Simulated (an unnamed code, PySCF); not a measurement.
Molecule: methanethiol, CH₄S, charge 0, multiplicity 1. SMILES: CS
Geometry: optimised at B3LYP-D3(BJ)/def2-TZVP (unnamed code).

MP2/6-31G* beside other levels, property by property. Conventions: 6-31G* and kin with 6d, 5d where marked; each state is the SCF solution reached for its charge and spin; frozen cores in correlated levels; no spin-orbit coupling; no dispersion term unless named; open shells spin-unrestricted; non-relativistic; atomisation electronic, to ground-state atoms. Basis-set limits of correlation are two-point, X^-3; Hartree-Fock from the larger set. The bracket is a focal-point correction in the basis named. First-principles rows: single points at B3LYP-D3(BJ) geometries (unnamed code), with unscaled harmonic terms from B3LYP/6-31G* at its own minima, enthalpies of formation by atomisation with measured atoms. Anions need diffuse functions, which STO-3G, LANL2DZ, def2-SVP, cc-pVDZ and Pople sets without + lack.

Measured values: Active Thermochemical Tables 1.112 (ions: stationary electron), as tabulated in the package chemicals; G2/97 table in ASE (Curtiss et al.); CCCBDB table in ASE; G2/97 table in ASE (Curtiss et al.); they hold spin-orbit and core effects, anharmonicity. Coupled cluster (unnamed code) is a level with limits of its own, used here on species with T1 under 0.025 (0.045 for open shells) and stable references: (a) RI-MP2/CBS(aug-cc-pV(T+d)Z,aug-cc-pV(Q+d)Z)+[CCSD(T)-MP2]/aug-cc-pV(T+d)Z; (b) RI-MP2/CBS(cc-pV(T+d)Z,cc-pV(Q+d)Z)+[CCSD(T)-MP2]/cc-pV(T+d)Z; (c) CCSD(T)/CBS(cc-pV(T+d)Z,cc-pV(Q+d)Z).

| property | MP2/6-31G* (unnamed code) | B3LYP/6-31G* (unnamed code) | M06-2X/6-31G* (5d) (PySCF) | B3LYP/def2-TZVPD (unnamed code) | to compare with |
|---|---|---|---|---|---|
| vertical ionisation energy to the doublet (eV) | 9.03 | 9.37 | 9.49 | 9.41 | 9.44 measured |
| proton affinity at S (heteroatom site), enthalpy at 298 K, to C[SH2+] (kcal/mol) | 181.5 | 183.9 | 180.3 | 186.3 | 185.5 coupled cluster (b) |
| atomisation energy (kcal/mol) | 422.5 | 468.0 | 469.9 | 471.1 | 474.5 coupled cluster (c) |
| H-S bond dissociation enthalpy at 298 K, to C[S] (CH3S) + H atom (kcal/mol) | 72.1 | 81.4 | 82.3 | 84.0 | 87.4 measured |
| deprotonation enthalpy (H-S bond) at 298 K, to C[S-] + H+ (kcal/mol) | 362.9 | 364.1 | 360.3 | 357.0 | 357.3 coupled cluster (a) |
| C-S bond dissociation enthalpy at 298 K, to [CH3] (CH3) + [SH] (HS) (kcal/mol) | 71.7 | 70.5 | 76.4 | 69.0 | 74.7 measured |
| enthalpy of formation at 298 K (kcal/mol) | 46.2 | 0.7 | -1.2 | -2.4 | -5.5 measured |
| deprotonation enthalpy (C-H bond) at 298 K, to [CH2-]S + H+ (kcal/mol) | 413.9 | 410.7 | 408.6 | 393.8 | 394.3 coupled cluster (a) |

As the rows show:
- vertical ionisation energy to the doublet: MP2/6-31G* lies 0.41 eV below the measured value.
- proton affinity at S (heteroatom site), enthalpy at 298 K, to C[SH2+]: MP2/6-31G* lies 4.0 kcal/mol below coupled cluster.
- atomisation energy: MP2/6-31G* lies 52.0 kcal/mol below coupled cluster.
- H-S bond dissociation enthalpy at 298 K, to C[S] (CH3S) + H atom: MP2/6-31G* lies 15.3 kcal/mol below the measured value.
- deprotonation enthalpy (H-S bond) at 298 K, to C[S-] + H+: MP2/6-31G* lies 5.6 kcal/mol above coupled cluster.
- C-S bond dissociation enthalpy at 298 K, to [CH3] (CH3) + [SH] (HS): MP2/6-31G* lies 3.0 kcal/mol below the measured value.
- enthalpy of formation at 298 K: MP2/6-31G* lies 51.7 kcal/mol above the measured value.
- deprotonation enthalpy (C-H bond) at 298 K, to [CH2-]S + H+: MP2/6-31G* lies 19.6 kcal/mol above coupled cluster.

The properties are those with a value to compare with, at most eight drawn at random. No case is left out for the size of its miss. Left out are saddle points of the reference geometry, anions that the best level run finds unbound, excited spin states, species near biochemistry, cases with under five habitual levels, runs that failed or whose electronic state is in doubt, and table entries that another table contradicts.
